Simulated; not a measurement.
# CHMg (doublet): correlated methods under varied settings at distance Mg2–H3 = 1.904 Å, part 2 of 2

Gaussian basis; the settings change from run to run.

### Step 7. MP2 on ROHF/def2-SVPD

in.yaml

```yaml
crystal:
  periodic: [false, false, false]
  atoms:
    - {symbol: C, position_ang: [0.000000, 0.000000, 2.032614]}
    - {symbol: Mg, position_ang: [0.000000, 0.000000, -0.064307]}
    - {symbol: H, position_ang: [0.000000, 0.000000, -1.968307]}
basis:
  gaussian: {orbitals: def2-SVPD, point_charges: [{charge: 0.50, position_ang: [4.255, 0.945, 0.749]}]}
magnetization: {spin_polarized: false, initial_magnetization: 1}
correlation: {method: mp2, electrons: valence}
accuracy: high
output: {forces: true}
```

The run is started by

```console
dft run in.yaml --threads 1 --pin off --events-out ev --progress --plain --max-ram 2393MiB
```

The log of the run:

```text
Functional definition: HF
  name "HF"
  cite "Fock, Z. Phys. 61, 126 (1930) doi:10.1007/BF01340294"
  parent pbe
  exchange = exact_x
  correlation = 0
867 factors; integrals over basis functions are off by at most 3.7e-9 eV
mean field evaluation 1: about -6467.8848 eV, gradient 9.9e0 eV
mean field evaluation 2: about -6467.9216 eV, gradient 9.9e0 eV
mean field evaluation 4: about -6468.8484 eV, gradient 1.6e0 eV
mean field evaluation 8: about -6468.8845 eV, gradient 2.9e-1 eV
mean field evaluation 16: about -6468.8865 eV, gradient 1.1e-8 eV
mean field evaluation 32: about -6468.8859 eV, gradient 9.7e-2 eV
mean field evaluation 64: about -6468.8301 eV, gradient 1.3e-1 eV
mean field evaluation 96: about -6468.1045 eV, gradient 6.5e-1 eV
mean field evaluation 128: about -6468.8249 eV, gradient 3.4e-2 eV
mean field evaluation 160: about -6468.8865 eV, gradient 1.3e-3 eV
mean field -6468.88654714 eV, -237.7271958387 hartree, gradient 2.3e-8 eV, S^2 0.750000; 14 other end points of the search recorded, 0 dependent functions left out
mean field evaluation 192: about -6468.9784 eV, gradient 5.4e-3 eV
unrestricted determinant -6469.83530883 eV, -237.7620621876 hartree, S^2 1.6913
2 core orbitals not correlated: weight in the atoms' cores, before any rotation towards them, 1.000 or more for the frozen orbitals, at most 0.000 for the correlated occupied ones
reference -6468.88654714 eV, -237.7271958387 hartree; 8, 7 occupied and 39, 40 virtual orbitals, 867 factors
second order -3.28467283 eV of doubles, -0.06031229 eV of singles
the calculation of the forces begins
Total energy: -6472.23153226 eV, -237.8501217745 hartree
Atom 0 at     0.000000     0.000000     2.032614 Å, force     0.159134     0.035342     1.220922 eV/Å
Atom 1 at     0.000000     0.000000    -0.064307 Å, force    -0.313496    -0.069625    -2.638030 eV/Å
Atom 2 at     0.000000     0.000000    -1.968307 Å, force     0.110904     0.024631     1.380004 eV/Å
Dipole moment:    -0.132339    -0.029391    -0.122392 e Å
```

Run time: 2.6 s. Hardware: 1 thread of Arm Neoverse V1, shared host.

### Step 8. CCSD(T) on UHF/def2-SVPD

in.yaml

```yaml
crystal:
  periodic: [false, false, false]
  atoms:
    - {symbol: C, position_ang: [0.000000, 0.000000, 2.032614]}
    - {symbol: Mg, position_ang: [0.000000, 0.000000, -0.064307]}
    - {symbol: H, position_ang: [0.000000, 0.000000, -1.968307]}
basis:
  gaussian: {orbitals: def2-SVPD}
magnetization: {spin_polarized: true, initial_magnetization: 1}
hamiltonian: {pseudopotentials: {relativity: none}}
correlation: {method: ccsd_t, electrons: valence}
```

Launched as before.

The log of the run:

```text
Functional definition: HF
  name "HF"
  cite "Fock, Z. Phys. 61, 126 (1930) doi:10.1007/BF01340294"
  parent pbe
  exchange = exact_x
  correlation = 0
436 factors; integrals over basis functions are off by at most 3.8e-4 eV
mean field evaluation 1: about -6468.0748 eV, gradient 7.9e0 eV
mean field evaluation 2: about -6468.1055 eV, gradient 7.9e0 eV
mean field evaluation 4: about -6469.0638 eV, gradient 8.2e-1 eV
mean field evaluation 8: about -6469.0799 eV, gradient 4.5e-3 eV
mean field evaluation 16: about -6469.0799 eV, gradient 5.1e-3 eV
mean field evaluation 32: about -6469.9273 eV, gradient 2.0e-1 eV
mean field evaluation 64: about -6469.0131 eV, gradient 9.7e-1 eV
mean field evaluation 96: about -6469.7323 eV, gradient 2.4e-6 eV
mean field evaluation 128: about -6469.0355 eV, gradient 1.5e0 eV
mean field evaluation 160: about -6468.2948 eV, gradient 1.9e-6 eV
mean field evaluation 192: about -6469.9098 eV, gradient 4.2e-1 eV
mean field evaluation 224: about -6469.8966 eV, gradient 1.7e0 eV
mean field evaluation 256: about -6469.9277 eV, gradient 5.9e-6 eV
mean field evaluation 288: about -6469.9277 eV, gradient 6.2e-4 eV
mean field evaluation 320: about -6469.0799 eV, gradient 1.3e-3 eV
mean field evaluation 352: about -6468.3615 eV, gradient 1.2e0 eV
mean field evaluation 384: about -6462.1136 eV, gradient 1.6e1 eV
mean field evaluation 416: about -6469.7684 eV, gradient 1.8e-3 eV
mean field evaluation 448: about -6469.0799 eV, gradient 9.0e-4 eV
mean field evaluation 480: about -6468.2948 eV, gradient 3.0e-3 eV
mean field evaluation 512: about -6467.3139 eV, gradient 2.6e-2 eV
mean field evaluation 544: about -6467.3140 eV, gradient 5.4e-4 eV
mean field evaluation 576: about -6461.2451 eV, gradient 7.6e-2 eV
mean field evaluation 608: about -6469.0799 eV, gradient 2.5e-3 eV
mean field evaluation 640: about -6469.7323 eV, gradient 2.9e-3 eV
mean field evaluation 672: about -6467.9785 eV, gradient 3.5e0 eV
mean field evaluation 704: about -6462.4072 eV, gradient 7.5e0 eV
mean field evaluation 736: about -6468.5811 eV, gradient 3.0e0 eV
mean field evaluation 768: about -6469.0799 eV, gradient 5.2e-3 eV
mean field evaluation 800: about -6468.2937 eV, gradient 1.0e-1 eV
mean field evaluation 832: about -6467.1271 eV, gradient 5.9e0 eV
mean field evaluation 864: about -6469.0796 eV, gradient 6.0e-2 eV
mean field evaluation 896: about -6468.2777 eV, gradient 4.4e-1 eV
mean field evaluation 928: about -6467.3139 eV, gradient 1.3e-2 eV
mean field evaluation 960: about -6464.4289 eV, gradient 1.3e0 eV
mean field evaluation 992: about -6469.7684 eV, gradient 3.2e-3 eV
mean field evaluation 1024: about -6462.9046 eV, gradient 7.0e0 eV
mean field evaluation 1056: about -6467.1145 eV, gradient 2.4e-3 eV
mean field evaluation 1088: about -6466.1526 eV, gradient 1.0e0 eV
mean field evaluation 1120: about -6467.0165 eV, gradient 1.6e0 eV
mean field evaluation 1152: about -6469.6911 eV, gradient 2.2e-1 eV
mean field -6469.92773319 eV, -237.7654587201 hartree, gradient 5.9e-6 eV, S^2 1.690177; 18 other end points of the search recorded, 0 dependent functions left out
determinant -6469.92773319 eV, -237.7654587201 hartree, with singles and doubles -6473.75610837 eV, -237.9061489131 hartree
determinant -6469.76843118 eV, -237.7596044793 hartree, with singles and doubles -6473.73226009 eV, -237.9052725049 hartree
determinant -6469.73231869 eV, -237.7582773698 hartree, with singles and doubles -6473.70481060 eV, -237.9042637548 hartree
determinant -6468.29482078 eV, -237.7054502960 hartree, with singles and doubles -6472.51424260 eV, -237.8605111877 hartree
determinant -6467.11452286 eV, -237.6620751476 hartree, with singles and doubles -6470.26942131 eV, -237.7780155269 hartree
determinant -6466.94871557 eV, -237.6559818420 hartree, with singles and doubles -6471.34701202 eV, -237.8176162553 hartree
determinant -6469.92773319 eV, -237.7654587201 hartree, with singles and doubles -6473.85067809 eV, -237.9096242864 hartree
determinant -6469.76843118 eV, -237.7596044793 hartree, with singles and doubles -6473.78840215 eV, -237.9073356875 hartree
determinant -6469.73231869 eV, -237.7582773698 hartree, with singles and doubles -6473.77181884 eV, -237.9067262622 hartree
2 core orbitals not correlated: weight in the atoms' cores, before any rotation towards them, 1.000 or more for the frozen orbitals, at most 0.000 for the correlated occupied ones
reference -6469.76843118 eV, -237.7596044793 hartree; 8, 7 occupied and 39, 40 virtual orbitals, 436 factors
second order -2.84773211 eV of doubles, -0.00000000 eV of singles
cycle   1  -4.01997017 eV  change    7.9e-7 eV  update   3.1e-6
perturbative correction -0.39963802 eV, -0.0146864263 hartree
WARN: the results are in doubt because among natural orbitals the method converges to other amplitudes
Total energy: -6474.18803937 eV, -237.9220220846 hartree
In doubt: among natural orbitals the method converges to other amplitudes
```

It took 15 s on 1 thread of Arm Neoverse V1, shared host.

From the report: ⟨S²⟩ of the determinant 1.771 (pure doublet: 0.75); correlation -4.4196 eV; T1 0.011; largest double amplitude 0.14. The determinant of CCSD(T) (⟨S²⟩ 1.77) is far from a pure spin state, so its energy mixes those of several spin states; high orders of coupled cluster remove much of that, low ones don't. The program marks this result as in doubt; its last lines say why.

### Step 9. NEVPT2(5,7)/6-31G

in.yaml

```yaml
crystal:
  periodic: [false, false, false]
  atoms:
    - {symbol: C, position_ang: [0.000000, 0.000000, 2.032614]}
    - {symbol: Mg, position_ang: [0.000000, 0.000000, -0.064307]}
    - {symbol: H, position_ang: [0.000000, 0.000000, -1.968307]}
basis:
  gaussian: {orbitals: 6-31G}
magnetization: {spin_polarized: false, initial_magnetization: 1}
correlation: {method: sc_nevpt2, electrons: outside_noble_gas, active_space: {window: {electrons: 5, orbitals: 7}, states: [{multiplicity: 2, weights: [0.5, 1]}], root: 1}}
accuracy: high
scf: {lower_state_search: light}
```

Launched as before.

The log of the run:

```text
Functional definition: HF
  name "HF"
  cite "Fock, Z. Phys. 61, 126 (1930) doi:10.1007/BF01340294"
  parent pbe
  exchange = exact_x
  correlation = 0
528 factors; integrals over basis functions are off by at most 3.6e-9 eV
mean field evaluation 1: about -6470.1075 eV, gradient 9.5e0 eV
mean field evaluation 2: about -6470.1269 eV, gradient 9.5e0 eV
mean field evaluation 4: about -6471.0234 eV, gradient 1.4e0 eV
mean field evaluation 8: about -6471.0522 eV, gradient 1.3e-3 eV
mean field evaluation 16: about -6469.1191 eV, gradient 9.4e0 eV
mean field evaluation 32: about -6464.4766 eV, gradient 1.2e-4 eV
mean field evaluation 64: about -6469.1884 eV, gradient 2.4e-8 eV
mean field evaluation 96: about -6470.4813 eV, gradient 5.3e0 eV
mean field -6471.05221948 eV, -237.8067828293 hartree, gradient 1.5e-8 eV, S^2 0.750000; 13 other end points of the search recorded, 0 dependent functions left out
reference -6471.05221948 eV, -237.8067828293 hartree; 10, 9 occupied and 14, 15 virtual orbitals, 528 factors
state -6472.70494710 eV, -237.8675194491 hartree
state -6472.38197396 eV, -237.8556504049 hartree
state -6472.70494710 eV, -237.8675194491 hartree; corrected -6473.23534367 eV, -237.8870111632 hartree
state -6472.38197396 eV, -237.8556504049 hartree; corrected -6473.15044754 eV, -237.8838912881 hartree
state -6472.33438526 eV, -237.8539015524 hartree
state -6472.10831408 eV, -237.8455935897 hartree
state -6472.33438526 eV, -237.8539015524 hartree; corrected -6473.18061907 eV, -237.8850000712 hartree
state -6472.10831408 eV, -237.8455935897 hartree; corrected -6473.10155466 eV, -237.8820945080 hartree
state -6472.70494710 eV, -237.8675194491 hartree; corrected -6473.23534367 eV, -237.8870111632 hartree
state -6472.38197396 eV, -237.8556504049 hartree; corrected -6473.15044754 eV, -237.8838912881 hartree
2 active orbitals were swapped for others, from the solution at -6472.22807669 eV, -237.8499947847 hartree to that at -6472.54458368 eV, -237.8616262018 hartree; typed "places" are swapped only where nearly empty or full, and so, without "given_window_search", are "orbital_numbers", "shells" and a window whose orbitals a file names under [Active]
Total energy: -6473.15044754 eV, -237.8838912881 hartree
```

It took 20 s on 1 thread of Arm Neoverse V1, shared host.

From the report: 363 determinants; active occupations (of the averaged states) 1.96, 1.91, 0.69, 0.39, 0.04, 0.01, 0.01.

### Step 10. CCSDT(Q) on ROHF/6-31G*

in.yaml

```yaml
crystal:
  periodic: [false, false, false]
  atoms:
    - {symbol: C, position_ang: [0.000000, 0.000000, 2.032614]}
    - {symbol: Mg, position_ang: [0.000000, 0.000000, -0.064307]}
    - {symbol: H, position_ang: [0.000000, 0.000000, -1.968307]}
basis:
  gaussian: {orbitals: "6-31G*"}
magnetization: {spin_polarized: false, initial_magnetization: 1}
correlation: {method: ccsdt_q, electrons: outside_noble_gas}
```

Launched as before.

The log of the run:

```text
Functional definition: HF
  name "HF"
  cite "Fock, Z. Phys. 61, 126 (1930) doi:10.1007/BF01340294"
  parent pbe
  exchange = exact_x
  correlation = 0
571 factors; integrals over basis functions are off by at most 1.9e-7 eV
mean field evaluation 1: about -6470.3518 eV, gradient 1.0e1 eV
mean field evaluation 2: about -6470.3836 eV, gradient 1.0e1 eV
mean field evaluation 4: about -6471.3645 eV, gradient 1.5e0 eV
mean field evaluation 8: about -6471.3983 eV, gradient 1.4e-3 eV
mean field evaluation 16: about -6471.3191 eV, gradient 1.5e0 eV
mean field evaluation 32: about -6464.6714 eV, gradient 6.9e-1 eV
mean field evaluation 64: about -6471.3876 eV, gradient 3.3e-1 eV
mean field evaluation 96: about -6468.6486 eV, gradient 7.3e0 eV
mean field evaluation 128: about -6470.5947 eV, gradient 1.7e-1 eV
mean field evaluation 160: about -6469.5809 eV, gradient 7.5e-2 eV
mean field evaluation 192: about -6464.4891 eV, gradient 1.7e1 eV
mean field evaluation 224: about -6470.5952 eV, gradient 2.4e-4 eV
mean field evaluation 256: about -6471.3983 eV, gradient 1.2e-2 eV
mean field evaluation 288: about -6469.5806 eV, gradient 1.9e-1 eV
mean field evaluation 320: about -6465.5575 eV, gradient 4.3e-4 eV
mean field evaluation 352: about -6456.1134 eV, gradient 4.4e0 eV
mean field evaluation 384: about -6471.3882 eV, gradient 8.6e-1 eV
mean field evaluation 416: about -6464.6925 eV, gradient 1.6e1 eV
mean field evaluation 448: about -6459.4634 eV, gradient 1.5e0 eV
mean field evaluation 480: about -6471.3983 eV, gradient 9.4e-3 eV
mean field evaluation 512: about -6467.0347 eV, gradient 6.1e-2 eV
mean field evaluation 544: about -6470.5851 eV, gradient 6.4e-1 eV
mean field -6471.39834243 eV, -237.8195026130 hartree, gradient 1.9e-6 eV, S^2 0.750000; 14 other end points of the search recorded, 0 dependent functions left out
mean field evaluation 576: about -6471.4730 eV, gradient 2.6e-1 eV
mean field evaluation 608: about -6472.3403 eV, gradient 4.4e-6 eV
mean field evaluation 640: about -6472.1324 eV, gradient 7.3e-2 eV
mean field evaluation 672: about -6472.0937 eV, gradient 1.8e0 eV
determinant -6471.39834243 eV, -237.8195026130 hartree, with singles and doubles -6475.08834919 eV, -237.9551078601 hartree
determinant -6470.59519268 eV, -237.7899874041 hartree, with singles and doubles -6474.30672145 eV, -237.9263835705 hartree
determinant -6469.58096507 eV, -237.7527152269 hartree, with singles and doubles -6473.49802682 eV, -237.8966645913 hartree
determinant -6464.66635978 eV, -237.5721068136 hartree, with singles and doubles -6468.67534855 eV, -237.7194344334 hartree
unrestricted determinant -6472.34025385 eV, -237.8541172193 hartree, S^2 1.6873
6 core orbitals not correlated: weight in the atoms' cores, before any rotation towards them, 1.000 or more for the frozen orbitals, at most 0.000 for the correlated occupied ones
reference -6471.39834243 eV, -237.8195026130 hartree; 4, 3 occupied and 26, 27 virtual orbitals, 571 factors
second order -2.77029417 eV of doubles, -0.05247897 eV of singles
cycle   1  -3.36255063 eV  change   -5.4e-1 eV  update   7.4e-2
cycle   2  -3.70171166 eV  change   -3.4e-1 eV  update   4.0e-2
cycle   3  -3.78974427 eV  change   -8.8e-2 eV  update   2.5e-2
cycle   4  -3.80448546 eV  change   -1.5e-2 eV  update   1.5e-2
cycle   5  -3.81528816 eV  change   -1.1e-2 eV  update   1.0e-2
cycle   6  -3.82961562 eV  change   -1.4e-2 eV  update   8.3e-3
cycle   7  -3.83496948 eV  change   -5.4e-3 eV  update   6.0e-3
cycle   8  -3.84371874 eV  change   -8.7e-3 eV  update   4.2e-3
cycle   9  -3.84762441 eV  change   -3.9e-3 eV  update   2.5e-3
cycle  10  -3.84656845 eV  change    1.1e-3 eV  update   1.4e-3
cycle  11  -3.84716650 eV  change   -6.0e-4 eV  update   9.5e-4
cycle  12  -3.84756064 eV  change   -3.9e-4 eV  update   5.6e-4
cycle  13  -3.84778945 eV  change   -2.3e-4 eV  update   4.0e-4
cycle  14  -3.84806392 eV  change   -2.7e-4 eV  update   2.5e-4
cycle  15  -3.84807969 eV  change   -1.6e-5 eV  update   1.4e-4
cycle  16  -3.84797216 eV  change    1.1e-4 eV  update   8.7e-5
cycle  17  -3.84791822 eV  change    5.4e-5 eV  update   5.1e-5
cycle  18  -3.84790721 eV  change    1.1e-5 eV  update   3.3e-5
cycle  19  -3.84792597 eV  change   -1.9e-5 eV  update   2.3e-5
cycle  20  -3.84795169 eV  change   -2.6e-5 eV  update   2.0e-5
cycle  21  -3.84796810 eV  change   -1.6e-5 eV  update   1.4e-5
cycle  22  -3.84797798 eV  change   -9.9e-6 eV  update   1.1e-5
cycle  23  -3.84798516 eV  change   -7.2e-6 eV  update   8.1e-6
cycle  24  -3.84798950 eV  change   -4.3e-6 eV  update   5.6e-6
cycle  25  -3.84799257 eV  change   -3.1e-6 eV  update   3.9e-6
cycle  26  -3.84799643 eV  change   -3.9e-6 eV  update   2.8e-6
cycle  27  -3.84799771 eV  change   -1.3e-6 eV  update   1.9e-6
cycle  28  -3.84799874 eV  change   -1.0e-6 eV  update   1.2e-6
cycle  29  -3.84799844 eV  change    3.0e-7 eV  update   8.5e-7
perturbative correction -0.00860743 eV, -0.0003163172 hartree
Total energy: -6475.25494830 eV, -237.9612302645 hartree
```

It took 7.5 s on 1 thread of Arm Neoverse V1, shared host.

From the report: correlation -3.8566 eV; T1 0.026; largest double amplitude 0.12.

### Step 11. All runs side by side

 † marks a result that the program doubts.

```csv
level,correlated,functions,energy (eV),time
"MRCISD+Q(relaxed)(1,9)/6-31G †",valence,24,-6473.6693,3.4 s
CCSD on ROHF/def2-SVPD,valence,49,-6473.2496,4.2 s
BCCD(T) on ROHF/6-31G (relativity set),outside noble gas,24,-6481.5996,0.96 s
"CASCI(5,4)/6-31G*",,36,-6471.4101,0.3 s
"MRCISD+Q(7,5)/cc-pVDZ (mean of several states)",outside noble gas,37,-6476.4769,2 s
MP2 on ROHF/def2-SVPD (beside a point charge),valence,49,-6472.2315,2.6 s
CCSD(T) on UHF/def2-SVPD †,valence,49,-6474.1880,15 s
"NEVPT2(5,7)/6-31G (excited root 1 of an average)",outside noble gas,24,-6473.1504,20 s
CCSDT(Q) on ROHF/6-31G*,outside noble gas,36,-6475.2549,7.5 s
```

### Step 12. Results

What follows sums up all 2 parts.

| quantity | value |
| --- | --- |
| runs | 9 |
| quickest | CASCI(5,4)/6-31G*, 0.3 s |
| slowest | NEVPT2(5,7)/6-31G (excited root 1 of an average), 20 s |

**Reading.** Total energies in different bases, with other cores or another treatment of relativity can't be set against each other. NEVPT2(5,7)/6-31G (excited root 1 of an average) took 67 times as long as CASCI(5,4)/6-31G*; the jobs differ in more than the method.
